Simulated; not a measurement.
With PBEsol in a plane-wave PAW code, In2O3 in the corundum structure (R-3c) relaxes to a = 5.513 Å, c = 14.534 Å. Its formation energy from the elements is -1.58 eV/atom, with no fitted shifts.

It is gapped at this level: 1.11 eV (indirect). HSE06 on the same cell gives 2.73 eV. Gap from PBEsol with spin–orbit coupling: 1.11 eV. Electrons at the band edge weigh 0.15 mₑ (isotropic).

The bulk modulus is 1610 kbar. The relaxed-ion elastic constants in GPa are C11 = 282, C12 = 151, C13 = 113, C14 = 7.3, C33 = 209, C44 = 60.6. The elastic constants imply a Debye temperature near 422 K. Perturbation theory gives ε∞ = 5.24 (xx = yy), 4.98 (zz). Born charges are In +3.35, O -2.24 e.

Measured, for comparison: gap (eV) 3.02 [optical gap; temperature not stated; as given in Jiangang He, Cesare Franchini, Journal of Physics Condensed Matter (2017), arXiv:1706.08159] against 1.11 (1.11 with spin–orbit coupling); HSE06 2.73. The calculation is for a static lattice.

The workflow started from a Materials Project entry (that database holds measured and hypothetical structures alike); the Crystallography Open Database files this formula in space group No. 167, but the cells were not matched. It is not the phase usual at ambient conditions (space group No. 206). Symmetry was held in the PBEsol relaxation; its stability against distortions is not shown here. The references are the lowest solids computed at this level, not always the standard phases (solids in place of the gases). Spin–orbit coupling is left out wherever it is not named.

Potentials: the earlier of the program's two PAW sets. The files were generated under PBE; for other functionals the program regenerates the frozen cores, and for LDA and PBEsol the local potential too.
